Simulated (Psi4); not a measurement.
**HNC (hydrogen isocyanide) at B3LYP/aug-cc-pVTZ**

What is the vertical ionisation energy of HNC (hydrogen isocyanide) at B3LYP/aug-cc-pVTZ? 

Program for the calculation: Psi4 1.11.

**Measured values to compare with.**

NIST CCCBDB quotes, for the gas: dipole moment 3.05 D.

The results are compared with them further down.

**1. The system as given**

HNC has 3 atoms, charge 0, and is taken as a singlet. SMILES: `[C-]#[NH+]`. Geometry: relaxed at PBE0-D4/def2-TZVP.

Bond lengths: C1–N2 1.163 Å, N2–H3 0.997 Å. Angles: C1–N2–H3 180.0°.

**2. Energy and gradient at B3LYP/aug-cc-pVTZ**

The input, job.dat:

```
memory 2200 mb

molecule {
  C     -1.17818755     1.66961083    -0.45644445
  N      0.05935630    -0.08328023     0.02305466
  H      1.11883125    -1.58633060     0.43338979
  units bohr
  symmetry c1
  no_reorient
  no_com
}

set {
  basis aug-cc-pVTZ
  puream true
  e_convergence 1e-09
  d_convergence 1e-08
  scf_type pk
  dft_radial_points 99
  dft_spherical_points 590
}

result, w = gradient('b3lyp', return_wfn=True)
oeprop(w, 'MAYER_INDICES', 'QUADRUPOLE', 'LOWDIN_CHARGES')
```

Command:

```sh
psi4 -i job.dat -o job.out -n 1
```

job.out:

```text
Psi4 1.11 release

gradient() will perform analytic gradient computation.

   => Loading Basis Set <=

    Name: AUG-CC-PVTZ
    Role: ORBITAL
    Keyword: BASIS

         ---------------------------------------------------------
                                   SCF
                              RKS Reference
                        1 Threads,   2098 MiB Core
         ---------------------------------------------------------

  ==> Geometry <==

    Molecular point group: c1
    Full point group: C1

    Geometry (in Bohr), charge = 0, multiplicity = 1:

       Center              X                  Y                   Z               Mass
    ------------   -----------------  -----------------  -----------------  -----------------
         C           -1.178187550000     1.669610830000    -0.456444450000    12.000000000000
         N            0.059356300000    -0.083280230000     0.023054660000    14.003074004430
         H            1.118831250000    -1.586330600000     0.433389790000     1.007825032230

  Running in c1 symmetry.

  Rotational constants: A = 14662478.61309  B =      1.06079  C =      1.06079 [cm^-1]
  Rotational constants: A = 439570050379.04694  B =  31801.76519  C =  31801.76289 [MHz]
  Nuclear repulsion =   24.287414512054749

  Charge       = 0
  Multiplicity = 1
  Electrons    = 14
  Nalpha       = 7
  Nbeta        = 7

  ==> Algorithm <==

  SCF Algorithm Type is PK.
  DIIS enabled.
  MOM disabled.
  Fractional occupation disabled.
  Guess Type is SAD.
  Energy threshold   = 1.00e-09
  Density threshold  = 1.00e-08
  Integral threshold = 1.00e-12

  ==> Primary Basis <==

  Basis Set: AUG-CC-PVTZ
    Blend: AUG-CC-PVTZ
    Number of shells: 37
    Number of basis functions: 115
    Number of Cartesian functions: 135
    Spherical Harmonics?: true
    Max angular momentum: 3

  ==> DFT Potential <==

   => LibXC <=

    Version 7.1.2

   => Composite Functional: B3LYP <=

    B3LYP Hyb-GGA Exchange-Correlation Functional

    Deriv               =              1
    GGA                 =           TRUE
    Meta                =          FALSE

    Exchange Hybrid     =           TRUE
    MP2 Hybrid          =          FALSE

   => Exchange Functionals <=

    0.0800   Slater exchange
    0.7200         Becke 88

   => Exact (HF) Exchange <=

    0.2000               HF

   => Correlation Functionals <=

    0.1900   Vosko, Wilk & Nusair (VWN5_RPA)
    0.8100   Lee, Yang & Parr

   => LibXC Density Thresholds  <==

    XC_HYB_GGA_XC_B3LYP:  1.00E-15

   => Molecular Quadrature <=

    Radial Scheme          =       TREUTLER
    Pruning Scheme         =           NONE
    Nuclear Scheme         =       TREUTLER

    Blocking Scheme        =         OCTREE
    BS radius alpha        =              1
    Pruning alpha          =              1
    Radial Points          =             99
    Spherical Points       =            590
    Total Points           =         171403
    Total Blocks           =           1319
    Max Points             =            256
    Max Functions          =            115
    Weights Tolerance      =       1.00E-15

  ==> Integral Setup <==

  Using in-core PK algorithm.
   Calculation information:
      Number of atoms:                   3
      Number of AO shells:              37
      Number of primitives:             71
      Number of atomic orbitals:       135
      Number of basis functions:       115

      Integral cutoff                 1.00e-12
      Number of threads:                 1

  Performing in-core PK
  Using 44495570 doubles for integral storage.
  We computed 247456 shell quartets total.
  Whereas there are 247456 unique shell quartets.

  ==> DiskJK: Disk-Based J/K Matrices <==

    J tasked:                  Yes
    K tasked:                  Yes
    wK tasked:                  No
    Memory [MiB]:             1334
    Schwarz Cutoff:          1E-12

  Cached 33.4% of DFT collocation blocks in 0.181 [GiB].

  Minimum eigenvalue in the overlap matrix is 1.0599188878E-04.
  Reciprocal condition number of the overlap matrix is 1.5495264542E-05.
    Using symmetric orthogonalization.

  ==> Pre-Iterations <==

  SCF Guess: Superposition of Atomic Densities via on-the-fly atomic UHF (no occupation information).

   -------------------------
    Irrep   Nso     Nmo
   -------------------------
     A        115     115
   -------------------------
    Total     115     115
   -------------------------

  ==> Iterations <==

                        Total Energy        Delta E     RMS |[F,P]|

   @RKS iter SAD:   -92.86817074608243   -9.28682e+01   0.00000e+00
   @RKS iter   1:   -93.27189251040862   -4.03722e-01   5.62753e-03 DIIS/ADIIS
   @RKS iter   2:   -93.15518689653113    1.16706e-01   6.94386e-03 DIIS/ADIIS
   @RKS iter   3:   -93.41536507366159   -2.60178e-01   2.01023e-03 DIIS/ADIIS
   @RKS iter   4:   -93.43971253089856   -2.43475e-02   3.36472e-04 DIIS/ADIIS
   @RKS iter   5:   -93.44045344623603   -7.40915e-04   2.60871e-05 DIIS
   @RKS iter   6:   -93.44045774409634   -4.29786e-06   2.18699e-06 DIIS
   @RKS iter   7:   -93.44045776767778   -2.35814e-08   2.13662e-07 DIIS
   @RKS iter   8:   -93.44045776793401   -2.56222e-10   2.38740e-08 DIIS
   @RKS iter   9:   -93.44045776793691   -2.89901e-12   6.57071e-09 DIIS
  Energy and wave function converged.

  ==> Post-Iterations <==

   Electrons on quadrature grid:
      Ntotal   =   14.0000000649 ; deviation = 6.487e-08

    Orbital Energies [Eh]
    ---------------------

    Doubly Occupied:

       1A    -14.366941     2A    -10.234612     3A     -0.961609
       4A     -0.677798     5A     -0.391367     6A     -0.391367
       7A     -0.329582

    Virtual:

       8A     -0.017265     9A     -0.002897    10A     -0.002897
      11A      0.043712    12A      0.052057    13A      0.052057
      14A      0.064804    15A      0.075532    16A      0.109208
      17A      0.109208    18A      0.174184    19A      0.219522
      20A      0.219522    21A      0.220598    22A      0.240806
      23A      0.240806    24A      0.286006    25A      0.338848
      26A      0.342984    27A      0.342984    28A      0.362333
      29A      0.362333    30A      0.411255    31A      0.415920
      32A      0.415920    33A      0.469776    34A      0.570362
      35A      0.607497    36A      0.607497    37A      0.770933
      38A      0.783297    39A      0.783297    40A      0.788750
      41A      0.788750    42A      0.838818    43A      0.887291
      44A      0.887291    45A      0.915752    46A      0.915752
      47A      0.941414    48A      0.941414    49A      0.981168
      50A      1.083854    51A      1.085791    52A      1.085792
      53A      1.128919    54A      1.128919    55A      1.156265
      56A      1.156266    57A      1.185118    58A      1.277253
      59A      1.415398    60A      1.415398    61A      1.524139
      62A      1.524139    63A      1.531362    64A      1.531362
      65A      1.801681    66A      1.898520    67A      1.898520
      68A      1.945266    69A      1.945266    70A      1.949922
      71A      2.084403    72A      2.084403    73A      2.197936
      74A      2.532825    75A      2.532826    76A      2.581111
      77A      3.052868    78A      3.109534    79A      3.109534
      80A      3.175364    81A      3.175364    82A      3.306172
      83A      3.306172    84A      3.424939    85A      3.433731
      86A      3.433731    87A      3.465295    88A      3.465296
      89A      3.520364    90A      3.775196    91A      3.836153
      92A      3.836153    93A      3.935382    94A      3.935382
      95A      4.342312    96A      4.342312    97A      4.517633
      98A      4.543211    99A      4.543211   100A      4.672915
     101A      4.672916   102A      4.749789   103A      4.749789
     104A      4.855443   105A      5.018845   106A      5.018845
     107A      5.364490   108A      5.364513   109A      5.402729
     110A      6.312670   111A      6.405927   112A      6.405928
     113A      7.806203   114A     12.346600   115A     16.565479

    Final Occupation by Irrep:
              A
    DOCC [     7 ]
    NA   [     7 ]
    NB   [     7 ]

  @RKS Final Energy:   -93.44045776793691

   => Energetics <=

    Nuclear Repulsion Energy =             24.2874145120547489
    One-Electron Energy =                -173.4117411411189664
    Two-Electron Energy =                  65.8780357631340365
    DFT Exchange-Correlation Energy =     -10.1941669020067174
    Empirical Dispersion Energy =           0.0000000000000000
    VV10 Nonlocal Energy =                  0.0000000000000000
    Total Energy =                        -93.4404577679369055

Computation Completed

Properties will be evaluated at   0.000000,   0.000000,   0.000000 [a0]

Properties computed using the SCF density matrix

 Multipole Moments:

 ------------------------------------------------------------------------------------
     Multipole            Electronic (a.u.)      Nuclear  (a.u.)        Total (a.u.)
 ------------------------------------------------------------------------------------

 L = 1.  Multiply by 2.5417464519 to convert [e a0] to [Debye]
 Dipole X            :          6.2132665           -5.5348000            0.6784665
 Dipole Y            :         -8.8103401            7.8483728           -0.9619673
 Dipole Z            :          2.4067042           -2.1438943            0.2628099
 Magnitude           :                                                    1.2061372

 ------------------------------------------------------------------------------------

	total time  =         10 seconds =       0.17 minutes

         ------------------------------------------------------------
                                   SCF GRAD
         ------------------------------------------------------------

  ==> Geometry <==

    Molecular point group: c1
    Full point group: C1

    Geometry (in Bohr), charge = 0, multiplicity = 1:

       Center              X                  Y                   Z               Mass
    ------------   -----------------  -----------------  -----------------  -----------------
         C           -1.178187550000     1.669610830000    -0.456444450000    12.000000000000
         N            0.059356300000    -0.083280230000     0.023054660000    14.003074004430
         H            1.118831250000    -1.586330600000     0.433389790000     1.007825032230

  Nuclear repulsion =   24.287414512054749

  ==> Basis Set <==

  Basis Set: AUG-CC-PVTZ
    Blend: AUG-CC-PVTZ
    Number of shells: 37
    Number of basis functions: 115
    Number of Cartesian functions: 135
    Spherical Harmonics?: true
    Max angular momentum: 3

  ==> DirectJKGrad: Integral-Direct SCF Gradients <==

    Gradient:                    1
    J tasked:                  Yes
    K tasked:                  Yes
    wK tasked:                  No
    Integrals threads:           1
    Schwarz Cutoff:          1E-12

  ==> DFT Potential <==

   => LibXC <=

    Version 7.1.2

   => Composite Functional: B3LYP <=

    B3LYP Hyb-GGA Exchange-Correlation Functional

    Deriv               =              1
    GGA                 =           TRUE
    Meta                =          FALSE

    Exchange Hybrid     =           TRUE
    MP2 Hybrid          =          FALSE

   => Exchange Functionals <=

    0.0800   Slater exchange
    0.7200         Becke 88

   => Exact (HF) Exchange <=

    0.2000               HF

   => Correlation Functionals <=

    0.1900   Vosko, Wilk & Nusair (VWN5_RPA)
    0.8100   Lee, Yang & Parr

   => LibXC Density Thresholds  <==

    XC_HYB_GGA_XC_B3LYP:  1.00E-15

   => Molecular Quadrature <=

    Radial Scheme          =       TREUTLER
    Pruning Scheme         =           NONE
    Nuclear Scheme         =       TREUTLER

    Blocking Scheme        =         OCTREE
    BS radius alpha        =              1
    Pruning alpha          =              1
    Radial Points          =             99
    Spherical Points       =            590
    Total Points           =         171403
    Total Blocks           =           1319
    Max Points             =            256
    Max Functions          =            115
    Weights Tolerance      =       1.00E-15

  -Total Gradient:
     Atom            X                  Y                   Z
    ------   -----------------  -----------------  -----------------
       1        0.001093484059    -0.001561955588     0.000422748854
       2       -0.001165123603     0.001678925078    -0.000449404069
       3        0.000071951265    -0.000117404117     0.000026776485

	total time  =          7 seconds =       0.12 minutes

Properties will be evaluated at   0.000000,   0.000000,   0.000000 [a0]
OEProp: No title given, name of density matrix used for the following properties is 'SCF density'

 Multipole Moments:

 ------------------------------------------------------------------------------------
     Multipole            Electronic (a.u.)      Nuclear  (a.u.)        Total (a.u.)
 ------------------------------------------------------------------------------------

 L = 1.  Multiply by 2.5417464519 to convert [e a0] to [Debye]
 Dipole X            :          6.2132665           -5.5348000            0.6784665
 Dipole Y            :         -8.8103401            7.8483728           -0.9619673
 Dipole Z            :          2.4067042           -2.1438943            0.2628099
 Magnitude           :                                                    1.2061372

 L = 2.  Multiply by 1.3450342976 to convert [e a0^2] to [Debye ang]
 Quadrupole XX       :        -18.7936443            9.6052010           -9.1884433
 Quadrupole XY       :         13.8421190          -13.6121269            0.2299921
 Quadrupole XZ       :         -3.7842223            3.7211321           -0.0630902
 Quadrupole YY       :        -28.6413441           19.2905959           -9.3507482
 Quadrupole YZ       :          5.3626115           -5.2734470            0.0891645
 Quadrupole ZZ       :        -10.4917628            1.4415965           -9.0501662
 Traceless XX        :          0.5152728           -0.5072635            0.0080093
 Traceless YY        :         -9.3324270            9.1781314           -0.1542956
 Traceless ZZ        :          8.8171543           -8.6708679            0.1462863

 ------------------------------------------------------------------------------------
  Lowdin Charges: (a.u.)
   Center  Symbol    Alpha    Beta     Spin     Total
       1     C     2.99148  2.99148  0.00000  0.01705
       2     N     3.30820  3.30820  0.00000  0.38360
       3     H     0.70032  0.70032  0.00000 -0.40065

  Total alpha =  7.00000, Total beta =  7.00000, Total charge = -0.00000

  Mayer Bond Indices:

  Irrep: 1 Size: 3 x 3

                 1                   2                   3

    1     0.00000000000000     2.42196205445086     0.06607965435247
    2     2.42196205445086     0.00000000000000     0.97950038099330
    3     0.06607965435247     0.97950038099330     0.00000000000000

  Atomic Valences:

 #  #
 Irrep: 1
      1:    2.488041708803329
      2:    3.401462435444158
      3:    1.045580035345770

    Psi4 run time: 0:00:16.89
```

Run time: 18 s. Hardware: 1 thread of Intel Xeon Platinum 8488C (Sapphire Rapids), shared host; peak memory 0.75 GiB.

(Part 1 of 2 ends here.)
